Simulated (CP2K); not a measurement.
# CH2ClF (chlorofluoromethane) at PBE0/TZV2P-MOLOPT-PBE0-GTH (core potential)

Wanted: a single-point energy of CH2ClF (chlorofluoromethane). 

The results are computed with CP2K 2026.2.

1 further run of the same task is left out (set aside as unsound or not needed).

## (1) The structure to begin with

CH2ClF: 5 atoms, total charge 0, spin state singlet. As SMILES, `FCCl`. Geometry: relaxed at PBE0-D4/def2-TZVP.

Bond lengths: F1–C2 1.355 Å, C2–Cl3 1.766 Å, C2–H4 1.089 Å, C2–H5 1.089 Å. Angles: F1–C2–Cl3 110.5°, F1–C2–H4 109.3°, F1–C2–H5 109.3°, Cl3–C2–H4 107.8°, Cl3–C2–H5 107.8°, H4–C2–H5 112.3°.

## (2) The energy at PBE0/TZV2P-MOLOPT-PBE0-GTH (core potential)

Contents of job.inp:

```
&GLOBAL
  PROJECT job
  RUN_TYPE ENERGY
  PRINT_LEVEL MEDIUM
&END GLOBAL
&FORCE_EVAL
  METHOD QUICKSTEP
  &DFT
    BASIS_SET_FILE_NAME BASIS_MOLOPT_UZH
    BASIS_SET_FILE_NAME BASIS_ADMM_UZH
    POTENTIAL_FILE_NAME POTENTIAL_UZH
    &QS
      METHOD GPW
      EPS_DEFAULT 1.0E-10
    &END QS
    # plane-wave cutoff in Ry
    &MGRID
      CUTOFF 400
      REL_CUTOFF 50
      NGRIDS 4
    &END MGRID
    # isolated system
    &POISSON
      PERIODIC NONE
      POISSON_SOLVER WAVELET
    &END POISSON
    &SCF
      SCF_GUESS ATOMIC
      EPS_SCF 1.0E-06
      MAX_SCF 100
      ADDED_MOS 10
      &DIAGONALIZATION
        ALGORITHM STANDARD
      &END DIAGONALIZATION
      &MIXING
        METHOD DIRECT_P_MIXING
        ALPHA 0.4
      &END MIXING
    &END SCF
    # functional
    &XC
      &XC_FUNCTIONAL
        &PBE
          SCALE_X 0.75
          SCALE_C 1.0
        &END PBE
      &END XC_FUNCTIONAL
      &HF
        FRACTION 0.25
        &SCREENING
          EPS_SCHWARZ 1.0E-09
        &END SCREENING
        &MEMORY
          MAX_MEMORY 1050
        &END MEMORY
      &END HF
    &END XC
    &AUXILIARY_DENSITY_MATRIX_METHOD
      ADMM_TYPE ADMMS
      EXCH_CORRECTION_FUNC PBEX
    &END AUXILIARY_DENSITY_MATRIX_METHOD
    &PRINT
      &MOMENTS
        PERIODIC F
        REFERENCE COM
        MAX_MOMENT 1
      &END MOMENTS
      &MO ON
        ENERGIES T
        OCCUPATION_NUMBERS T
        NDIGITS 6
        &EACH
          QS_SCF 0
        &END EACH
        ADD_LAST NUMERIC
      &END MO
      &HIRSHFELD OFF
      &END HIRSHFELD
    &END PRINT
  &END DFT
  &SUBSYS
    # vacuum box
    &CELL
      ABC 12.1 12.1 12.1
      PERIODIC NONE
    &END CELL
    &COORD
      F     -0.970450     0.560520     0.766500
      C      0.083560     0.089320     0.058070
      Cl    -0.422970    -1.232890    -0.998060
      H      0.832130    -0.302600     0.745580
      H      0.477720     0.885670    -0.572080
    &END COORD
    &TOPOLOGY
      &CENTER_COORDINATES
      &END CENTER_COORDINATES
    &END TOPOLOGY
    &KIND F
      BASIS_SET ORB TZV2P-MOLOPT-PBE0-GTH-q7
      BASIS_SET AUX_FIT admm-tzp-q7
      POTENTIAL GTH-PBE0-q7
    &END KIND
    &KIND C
      BASIS_SET ORB TZV2P-MOLOPT-PBE0-GTH-q4
      BASIS_SET AUX_FIT admm-tzp-q4
      POTENTIAL GTH-PBE0-q4
    &END KIND
    &KIND Cl
      BASIS_SET ORB TZV2P-MOLOPT-PBE0-GTH-q7
      BASIS_SET AUX_FIT admm-tzp-q7
      POTENTIAL GTH-PBE0-q7
    &END KIND
    &KIND H
      BASIS_SET ORB TZV2P-MOLOPT-PBE0-GTH-q1
      BASIS_SET AUX_FIT admm-tzp-q1
      POTENTIAL GTH-PBE0-q1
    &END KIND
  &END SUBSYS
&END FORCE_EVAL
```

The run is started by

```bash
$ OMP_NUM_THREADS=1 cp2k.psmp -i job.inp > job.out 2>&1
```

**Question.** What will come out? Wanted: total energy; dipole moment; HOMO energy; LUMO energy; HOMO–LUMO gap.

Answer, from the run:

Level: PBE0/TZV2P-MOLOPT-PBE0-GTH (core potential).

```
     quantity         value
 total energy  -46.06963 Eh
dipole moment        1.80 D
  HOMO energy      -8.86 eV
  LUMO energy       0.70 eV
HOMO–LUMO gap       9.56 eV
```

The measured dipole moment is 1.82 D (NIST CCCBDB); the computed value is 0.02 D (1.2 %) too low.

**Sources of the measured values.**

From NIST CCCBDB, for the gas: dipole moment 1.82 D.

Time and hardware: the CP2K run behind this (5 atoms in its input) took 61 s on one thread of Arm Neoverse V2. The host was shared with other jobs, which can slow a run.
